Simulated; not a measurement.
According to plane-wave PAW r²SCAN, Zr₂Cu in the MoSi2 or CaC2 type structure (I4/mmm) relaxes to a = 3.218 Å, c = 11.193 Å. Cu has 8 nearest neighbours from 2.85 Å (cubic). Against the elements it lies at -0.14 eV/atom, with no fitted shifts.

Electronic character: metallic (no gap).

Measured, for comparison: ΔH_f (eV/atom) -0.11 [room temperature; 298 K; as given in Amanda Wang, Ryan Kingsbury, Matthew McDermott et al., Scientific Reports (2021), doi:10.1038/s41598-021-94550-5] against -0.14. The calculation is for a static lattice.

The workflow started from a Materials Project entry (that database holds measured and hypothetical structures alike); the Crystallography Open Database files this formula in space group No. 139, but the cells were not matched. Its standing as an ambient phase is unchecked. The cell was relaxed with r²SCAN under the symmetry of its start; whether a distortion lowers the energy is not shown. The run is not spin-polarised. Axis ratios of metals converge slowly with the k-mesh, so a and c are less sure than the volume. The references are the lowest solids computed at this level, not always the standard phases. Spin–orbit coupling is left out wherever it is not named.

Potentials: the later of the program's two PAW sets.
